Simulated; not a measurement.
# NS (doublet): one geometry, many settings at distance N1–S2 = 3.312 Å, part 2 of 2

Gaussian basis; the settings change from run to run. The steps go on from the part before.

**5. BCCD on UHF/6-31++G****

Input file in.yaml:

```yaml
crystal:
  periodic: [false, false, false]
  atoms:
    - {symbol: N, position_ang: [0.000000, 0.000000, 0.000000]}
    - {symbol: S, position_ang: [0.000000, 0.000000, 3.312000]}
basis:
  gaussian: {orbitals: "6-31++G**", point_charges: [{charge: -1.00, position_ang: [3.903, 0.111, 0.154]}]}
magnetization: {spin_polarized: true, initial_magnetization: 1}
hamiltonian: {pseudopotentials: {relativity: scalar}}
correlation: {method: bccd, electrons: all}
output: {forces: true}
```

Launch:

```
$ dft run in.yaml --threads 1 --pin off --events-out ev --progress --plain --max-ram 2393MiB
```

Log, cut to the lines that bear on the results:

```text
Functional definition: HF
  name "HF"
  cite "Fock, Z. Phys. 61, 126 (1930) doi:10.1007/BF01340294"
  parent pbe
[...]
365 factors; integrals over basis functions are off by at most 4.6e-4 eV
[...]
mean field -12322.89844019 eV, -452.8581649163 hartree, gradient 1.4e-6 eV, S^2 2.752241; 18 other end points of the search recorded, 0 dependent functions left out
determinant -12322.89844019 eV, -452.8581649163 hartree, with singles and doubles -12328.25920365 eV, -453.0551693399 hartree
determinant -12322.86406612 eV, -452.8569016925 hartree, with singles and doubles -12328.22659431 eV, -453.0539709688 hartree
determinant -12322.76743794 eV, -452.8533506726 hartree, with singles and doubles -12328.13358536 eV, -453.0505529529 hartree
determinant -12321.24255154 eV, -452.7973121308 hartree, with singles and doubles -12327.29126956 eV, -453.0195984182 hartree
[...]
determinant -12322.89844019 eV, -452.8581649163 hartree, with singles and doubles -12328.30438553 eV, -453.0568297434 hartree
determinant -12322.86406612 eV, -452.8569016925 hartree, with singles and doubles -12328.27223909 eV, -453.0556483836 hartree
determinant -12322.76743794 eV, -452.8533506726 hartree, with singles and doubles -12328.17963808 eV, -453.0522453592 hartree
reference -12322.89844019 eV, -452.8581649163 hartree; 12, 11 occupied and 30, 31 virtual orbitals, 365 factors
second order -4.49775767 eV of doubles, -0.00000000 eV of singles
cycle   1  -5.40383413 eV  change    2.1e-3 eV  update   1.5e-3
[...]
cycle  21  -5.40351415 eV  change    3.2e-9 eV  update   1.5e-8
[...]
Total energy: -12328.30195434 eV, -453.0567403987 hartree
Relativity: scalar
Atom 0 at     0.000000     0.000000     0.000000 Å, force     0.028010     0.000797     0.053459 eV/Å
Atom 1 at     0.000000     0.000000     3.312000 Å, force     0.024173     0.000687    -0.071912 eV/Å
Dipole moment:     0.086927     0.002472    -0.049032 e Å
```

Run time: 27 s. Hardware: 1 thread of Intel Xeon Platinum 8488C, shared host.

From the report: ⟨S²⟩ of the determinant 2.752 (pure doublet: 0.75); correlation -5.4035 eV; largest double amplitude 0.04. The determinant is far from a pure spin state, so its energy mixes those of several spin states (harmless only where they are near-degenerate, as at dissociation).

**6. BCCD on UHF/6-31++G****

Input file in.yaml:

```yaml
crystal:
  periodic: [false, false, false]
  atoms:
    - {symbol: N, position_ang: [0.000000, 0.000000, 0.000000]}
    - {symbol: S, position_ang: [0.000000, 0.000000, 3.312000]}
basis:
  gaussian: {orbitals: "6-31++G**"}
magnetization: {spin_polarized: true, initial_magnetization: 1}
correlation: {method: bccd, electrons: all}
scf: {lower_state_search: light}
```

The command is unchanged.

Log, cut to the lines that bear on the results:

```text
Functional definition: HF
  name "HF"
  cite "Fock, Z. Phys. 61, 126 (1930) doi:10.1007/BF01340294"
  parent pbe
[...]
365 factors; integrals over basis functions are off by at most 4.6e-4 eV
[...]
mean field -12295.82140734 eV, -451.8631023126 hartree, gradient 2.9e-6 eV, S^2 2.751874; 21 other end points of the search recorded, 0 dependent functions left out
determinant -12295.82140734 eV, -451.8631023126 hartree, with singles and doubles -12301.18900671 eV, -452.0603579514 hartree
determinant -12295.75972518 eV, -451.8608355350 hartree, with singles and doubles -12301.12580374 eV, -452.0580352849 hartree
determinant -12294.16682967 eV, -451.8022977049 hartree, with singles and doubles -12300.21553356 eV, -452.0245834727 hartree
determinant -12294.16423493 eV, -451.8022023499 hartree, with singles and doubles -12300.23192391 eV, -452.0251858071 hartree
[...]
determinant -12293.54320376 eV, -451.7793798751 hartree, with singles and doubles -12299.63638323 eV, -452.0033000908 hartree
determinant -12293.54174039 eV, -451.7793260973 hartree, with singles and doubles -12299.62684376 eV, -452.0029495218 hartree
determinant -12293.54119903 eV, -451.7793062028 hartree, with singles and doubles -12299.59833909 eV, -452.0019019945 hartree
determinant -12295.82140734 eV, -451.8631023126 hartree, with singles and doubles -12301.23411647 eV, -452.0620157044 hartree
determinant -12295.75972518 eV, -451.8608355350 hartree, with singles and doubles -12301.17244862 eV, -452.0597494527 hartree
reference -12295.82140734 eV, -451.8631023126 hartree; 12, 11 occupied and 30, 31 virtual orbitals, 365 factors
second order -4.50348659 eV of doubles, -0.00000000 eV of singles
cycle   1  -5.41058285 eV  change    2.1e-3 eV  update   1.5e-3
[...]
cycle   5  -5.41027972 eV  change   -1.5e-5 eV  update   1.8e-5
Total energy: -12301.23168705 eV, -452.0619264249 hartree
```

Run time: 12 s. Hardware: 1 thread of Intel Xeon Platinum 8488C, shared host.

From the report: ⟨S²⟩ of the determinant 2.752 (pure doublet: 0.75); correlation -5.4103 eV; largest double amplitude 0.04. The determinant is far from a pure spin state, so its energy mixes those of several spin states (harmless only where they are near-degenerate, as at dissociation).

**7. NEVPT2(7,5)/cc-pVDZ**

Input file in.yaml:

```yaml
crystal:
  periodic: [false, false, false]
  atoms:
    - {symbol: N, position_ang: [0.000000, 0.000000, 0.000000]}
    - {symbol: S, position_ang: [0.000000, 0.000000, 3.312000]}
basis:
  gaussian: {orbitals: cc-pVDZ}
magnetization: {spin_polarized: false, initial_magnetization: 1}
correlation: {method: sc_nevpt2, electrons: valence, active_space: {window: {electrons: 7, orbitals: 5}}}
```

Launched as before.

Log, cut to the lines that bear on the results:

```text
Functional definition: HF
  name "HF"
  cite "Fock, Z. Phys. 61, 126 (1930) doi:10.1007/BF01340294"
  parent pbe
[...]
333 factors; integrals over basis functions are off by at most 1.2e-4 eV
[...]
mean field -12290.52664349 eV, -451.6685233302 hartree, gradient 2.0e-6 eV, S^2 0.750000; 24 other end points of the search recorded, 0 dependent functions left out
reference -12290.52664349 eV, -451.6685233302 hartree; 12, 11 occupied and 20, 21 virtual orbitals, 333 factors
state -12292.58105242 eV, -451.7440214657 hartree
state -12292.58105242 eV, -451.7440214657 hartree; corrected -12297.25897423 eV, -451.9159319214 hartree
state -12292.56150814 eV, -451.7433032267 hartree
state -12292.56150814 eV, -451.7433032267 hartree; corrected -12297.26645038 eV, -451.9162066649 hartree
state -12292.56150814 eV, -451.7433032267 hartree; corrected -12297.26645038 eV, -451.9162066649 hartree
the orbitals are reached from a further start. From the first start the search ends at -12292.58105241 eV, -451.7440214655 hartree
WARN: 1 active orbitals are nearly empty or full. The corrections depend on them more than the energy does, and are more stable in an active space without them
WARN: the results are in doubt because another end's mean lies 0.020 eV lower, and its corrected mean 0.007 eV higher
Total energy: -12297.26645038 eV, -451.9162066649 hartree
In doubt: another end's mean lies 0.020 eV lower, and its corrected mean 0.007 eV higher
```

It took 5 s on 1 thread of Intel Xeon Platinum 8488C, shared host.

From the report: 22 determinants; active occupations 2.00, 2.00, 1.19, 1.00, 0.81. Mind the lines of doubt at the end of the log.

**8. CCSD on ROHF/STO-3G**

Input file in.yaml:

```yaml
crystal:
  periodic: [false, false, false]
  atoms:
    - {symbol: N, position_ang: [0.000000, 0.000000, 0.000000]}
    - {symbol: S, position_ang: [0.000000, 0.000000, 3.312000]}
basis:
  gaussian: {orbitals: STO-3G}
magnetization: {spin_polarized: false, initial_magnetization: 1}
correlation: {method: ccsd, electrons: outside_noble_gas}
output: {forces: true}
```

Launched as before.

Log, cut to the lines that bear on the results:

```text
Functional definition: HF
  name "HF"
  cite "Fock, Z. Phys. 61, 126 (1930) doi:10.1007/BF01340294"
  parent pbe
[...]
150 factors; integrals over basis functions are off by at most 4.9e-6 eV
[...]
mean field -12152.33613372 eV, -446.5901157650 hartree, gradient 2.5e-6 eV, S^2 0.750000; 24 other end points of the search recorded, 0 dependent functions left out
[...]
determinant -12152.33613372 eV, -446.5901157650 hartree, with singles and doubles -12154.03051783 eV, -446.6523832324 hartree
determinant -12152.31677361 eV, -446.5894042940 hartree, with singles and doubles -12154.04579696 eV, -446.6529447303 hartree
determinant -12152.30679297 eV, -446.5890375124 hartree, with singles and doubles -12154.05726020 eV, -446.6533659963 hartree
determinant -12152.26546124 eV, -446.5875185992 hartree, with singles and doubles -12154.02670060 eV, -446.6522429519 hartree
[...]
unrestricted determinant -12159.39370149 eV, -446.8494765967 hartree, S^2 2.7466
6 core orbitals not correlated: weight in the atoms' cores, before any rotation towards them, 1.000 or more for the frozen orbitals, at most 0.000 for the correlated occupied ones
reference -12143.69940312 eV, -446.2727217697 hartree; 6, 5 occupied and 2, 3 virtual orbitals, 150 factors
second order -26.08567910 eV of doubles, -0.07165288 eV of singles
cycle   1  -15.67926366 eV  change   -1.0e-6 eV  update   1.0e-6
[...]
cycle   6  -15.67925758 eV  change    2.2e-6 eV  update   2.5e-7
WARN: these amplitudes may be one of several solutions (largest doubles amplitude 0.02, level shift 16.31 eV)
[...]
WARN: the method's energy lies above the unrestricted determinant's, so it is not that of the lowest state
Total energy: -12159.37866071 eV, -446.8489238581 hartree
Atom 0 at     0.000000     0.000000     0.000000 Å, force    -0.000000     0.000000    -0.048226 eV/Å
Atom 1 at     0.000000     0.000000     3.312000 Å, force     0.000000    -0.000000     0.048226 eV/Å
Dipole moment:     0.000000    -0.000000     0.008402 e Å
```

Wall time 3.4 s (1 thread of Intel Xeon Platinum 8488C, shared host).

From the report: correlation -15.6793 eV; T1 0.418; largest double amplitude 0.02. The report flags that the cluster equations may have other roots.

**9. All runs side by side**

 † marks a result that the program doubts.

| level | correlated | functions | energy (eV) | time |
| --- | --- | --- | --- | --- |
| MP2 on ROHF/cc-pVDZ | all | 32 | -12295.7263 | 0.15 s |
| BCCD on UHF/6-31G* (relativity set) | valence | 34 | -12327.7692 | 4.9 s |
| MRCISD+Q(relaxed)(11,7)/cc-pVDZ (lowest root of an average) | valence | 32 | -12298.7172 | 11 s |
| BCCD on UHF/6-31++G** (beside a point charge, relativity set) | all | 42 | -12328.3020 | 27 s |
| BCCD on UHF/6-31++G** | all | 42 | -12301.2317 | 12 s |
| NEVPT2(7,5)/cc-pVDZ † | valence | 32 | -12297.2665 | 5 s |
| CCSD on ROHF/STO-3G † | outside noble gas | 14 | -12159.3787 | 3.4 s |

**10. What came out**

The summary covers parts 1 to 2.

| quantity | value |
| --- | --- |
| runs | 7 |
| quickest | MP2 on ROHF/cc-pVDZ, 0.15 s |
| slowest | BCCD on UHF/6-31++G** (beside a point charge, relativity set), 27 s |

**Reading.** Total energies in different bases, with other cores or another treatment of relativity can't be set against each other. BCCD on UHF/6-31++G** (beside a point charge, relativity set) took 180 times as long as MP2 on ROHF/cc-pVDZ; the jobs differ in more than the method.
